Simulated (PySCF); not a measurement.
**C2H2O (oxirene) at M06-L/aug-cc-pVDZ**

What is the vertical ionisation energy of C2H2O (oxirene) at M06-L/aug-cc-pVDZ? The job is set up through a Python script.

Program for the calculation: PySCF 2.14.0.

1 further run of the same task is left out (set aside as unsound or not needed).

## 1. Starting point

C2H2O: 5 atoms, total charge 0, spin state singlet. SMILES: `C1=CO1`. The shape is that of a PBE0-D4/def2-TZVP optimisation.

Bond lengths: C1–C2 1.260 Å, C1–O3 1.481 Å, C2–O3 1.480 Å, C1–H4 1.071 Å, C2–H5 1.071 Å. Angles: C1–C2–O3 64.8°, C2–C1–O3 64.8°, C1–O3–C2 50.4°, C1–C2–H5 162.0°, O3–C2–H5 133.2°, C2–C1–H4 162.0°, O3–C1–H4 133.2°.

## 2. A single-point energy at M06-L/aug-cc-pVDZ

Input file job.py:

```python
from pyscf import gto, dft

mol = gto.M(
    atom=[
    ('C', (-0.550820, -0.179980, -0.281690)),
    ('C', (0.460490, 0.413850, 0.178260)),
    ('O', (0.401180, -1.038480, 0.459010)),
    ('H', (-1.479160, -0.375050, -0.779730)),
    ('H', (1.168330, 1.179640, 0.424140)),
],
    max_memory=1860,
    spin=0,
    basis='aug-cc-pvdz',
    verbose=4,
)

mf = dft.RKS(mol, xc='m06-l')
mf.grids.level = 5
mf.conv_tol = 1e-10
mf.kernel()
if not mf.converged:
    mf = mf.newton().run(mf.mo_coeff, mf.mo_occ)

etot = mf.e_tot
print('Final energy', etot)
```

Command:

```
OMP_NUM_THREADS=1 python job.py
```

The program printed:

```text
PySCF version 2.14.0

[INPUT] num. atoms = 5
[INPUT] num. electrons = 22
[INPUT] charge = 0
[INPUT] spin (= nelec alpha-beta = 2S) = 0
[INPUT] symmetry False subgroup None
[INPUT] Mole.unit = angstrom
[INPUT] Symbol           X                Y                Z      unit          X                Y                Z       unit  Magmom
[INPUT]  1 C     -0.550820000000  -0.179980000000  -0.281690000000 AA   -1.040898943933  -0.340112907899  -0.532316952029 Bohr   0.0
[INPUT]  2 C      0.460490000000   0.413850000000   0.178260000000 AA    0.870199983101   0.782063156651   0.336862578965 Bohr   0.0
[INPUT]  3 O      0.401180000000  -1.038480000000   0.459010000000 AA    0.758120326653  -1.962442785838   0.867403188437 Bohr   0.0
[INPUT]  4 H     -1.479160000000  -0.375050000000  -0.779730000000 AA   -2.795207294412  -0.708741783018  -1.473476151107 Bohr   0.0
[INPUT]  5 H      1.168330000000   1.179640000000   0.424140000000 AA    2.207823723113   2.229196525582   0.801508438473 Bohr   0.0

nuclear repulsion = 61.8887488414422
number of shells = 34
number of NR pGTOs = 127
number of NR cGTOs = 87
basis = aug-cc-pvdz
ecp = {}

******** <class 'pyscf.dft.rks.RKS'> ********
method = RKS
initial guess = minao
damping factor = 0
level_shift factor = 0
DIIS = <class 'pyscf.scf.diis.CDIIS'>
diis_start_cycle = 1
diis_space = 8
diis_damp = 0
SCF conv_tol = 1e-10
SCF conv_tol_grad = None
SCF max_cycles = 50
direct_scf = True
direct_scf_tol = 1e-13
XC library pyscf.dft.libxc version 7.0.0
    S. Lehtola, C. Steigemann, M. J.T. Oliveira, and M. A.L. Marques.,  SoftwareX 7, 1–5 (2018)
XC functionals = m06-l
    Y. Zhao and D. G. Truhlar.,  Theor. Chem. Acc. 120, 215 (2008)
radial grids:
    Treutler-Ahlrichs [JCP 102, 346 (1995); DOI:10.1063/1.469408] (M4) radial grids

becke partition: Becke, JCP 88, 2547 (1988); DOI:10.1063/1.454033
pruning grids: <function nwchem_prune>
grids dens level: 5
symmetrized grids: False
atomic radii adjust function: <function treutler_atomic_radii_adjust>
small_rho_cutoff = 0
Set gradient conv threshold to 1e-05
Initial guess from minao.
tot grids = 176016
init E= -152.866768109716
  HOMO = -0.258994453438715  LUMO = -0.076416708031894  gap/eV = 4.96819
cycle= 1 E= -152.398594871498  delta_E= 0.468  |g|= 0.595  |ddm|= 4.68
  HOMO = -0.0428125587133406  LUMO = -0.0265875219704865  gap/eV = 0.44151
cycle= 2 E= -150.602562991509  delta_E=  1.8  |g|= 2.42  |ddm|= 3.54
  HOMO = -0.154966375946412  LUMO = -0.0203658678652872  gap/eV = 3.66267
cycle= 3 E= -152.461264110274  delta_E= -1.86  |g|= 0.233  |ddm|= 3.09
  HOMO = -0.189446757789782  LUMO = -0.0620772773101561  gap/eV = 3.46590
cycle= 4 E= -152.471890115956  delta_E= -0.0106  |g|= 0.111  |ddm|= 0.459
  HOMO = -0.167520477487003  LUMO = -0.0448953261055265  gap/eV = 3.33680
cycle= 5 E= -152.475148733951  delta_E= -0.00326  |g|= 0.0213  |ddm|= 0.271
  HOMO = -0.16803773088045  LUMO = -0.0453583197421472  gap/eV = 3.33828
cycle= 6 E= -152.475241360632  delta_E= -9.26e-05  |g|= 0.00219  |ddm|= 0.0326
  HOMO = -0.167979869103243  LUMO = -0.0451288229513649  gap/eV = 3.34295
cycle= 7 E= -152.475239426628  delta_E= 1.93e-06  |g|= 0.00345  |ddm|= 0.0156
  HOMO = -0.167981158600314  LUMO = -0.0451187961387025  gap/eV = 3.34326
cycle= 8 E= -152.475242673608  delta_E= -3.25e-06  |g|= 0.000456  |ddm|= 0.00467
  HOMO = -0.167990764575088  LUMO = -0.045126207573813  gap/eV = 3.34331
cycle= 9 E= -152.475242732307  delta_E= -5.87e-08  |g|= 3.72e-05  |ddm|= 0.00198
  HOMO = -0.167981847732989  LUMO = -0.0451158804427831  gap/eV = 3.34335
cycle= 10 E= -152.475242732762  delta_E= -4.55e-10  |g|= 8.61e-06  |ddm|= 0.000529
  HOMO = -0.16798215257152  LUMO = -0.0451149794435111  gap/eV = 3.34339
cycle= 11 E= -152.475242732784  delta_E= -2.24e-11  |g|= 1.24e-06  |ddm|= 0.000121
  HOMO = -0.167981754212664  LUMO = -0.0451149467195604  gap/eV = 3.34338
Extra cycle  E= -152.475242732782  delta_E= 1.73e-12  |g|= 2.42e-06  |ddm|= 5.82e-06
converged SCF energy = -152.475242732782
Final energy -152.47524273278222
```

Run time: 34 s. Hardware: 1 thread of Arm Neoverse V1, shared host; peak memory 0.46 GiB.

## 3. The doublet cation

Input file start.xyz:

```xyz
5
C2H2O
C     -0.550820    -0.179980    -0.281690
C      0.460490     0.413850     0.178260
O      0.401180    -1.038480     0.459010
H     -1.479160    -0.375050    -0.779730
H      1.168330     1.179640     0.424140
```

Input file input.py:

```python
from pyscf import gto, dft

mol = gto.Mole()
mol.atom = 'start.xyz'
mol.spin = 1
mol.basis = 'aug-cc-pvdz'
mol.verbose = 3
mol.max_memory = 1860
mol.charge = 1
mol.build()

calc0 = dft.UKS(mol)
calc0.xc = 'm06-l'
calc0.grids.level = 5
calc0.conv_tol = 1e-10
calc0.kernel()
if not calc0.converged:
    calc0 = calc0.newton().run(calc0.mo_coeff, calc0.mo_occ)

e_final = calc0.e_tot
print('Final energy', e_final)
```

Command:

```
OMP_NUM_THREADS=1 python input.py
```

The program printed:

```text
converged SCF energy = -152.160722198283  <S^2> = 0.75442773  2S+1 = 2.0044228
Final energy -152.16072219828297
```

Wall time 49 s (1 thread of Arm Neoverse V1, shared host); peak memory 0.49 GiB.

## 4. Outcome

Level: M06-L/aug-cc-pVDZ.

| quantity | value |
| --- | --- |
| singlet C2H2O: total energy | -152.47524 Eh |
| singlet C2H2O: dipole moment | 2.16 D |
| singlet C2H2O: HOMO energy | -4.57 eV |
| singlet C2H2O: LUMO energy | -1.23 eV |
| singlet C2H2O: HOMO–LUMO gap | 3.34 eV |
| doublet cation: total energy | -152.16072 Eh |
| doublet cation: HOMO energy (highest over α and β) | -14.55 eV |
| doublet cation: LUMO energy (lowest over α and β) | -12.50 eV |
| doublet cation: ⟨S²⟩ | 0.754 |
| vertical ionisation energy (to the doublet cation) | 8.559 eV |

What this shows: The vertical ionisation energy comes to 8.56 eV (826 kJ/mol). The negative HOMO energy of the first species, 4.57 eV, lies 3.99 eV below that difference.
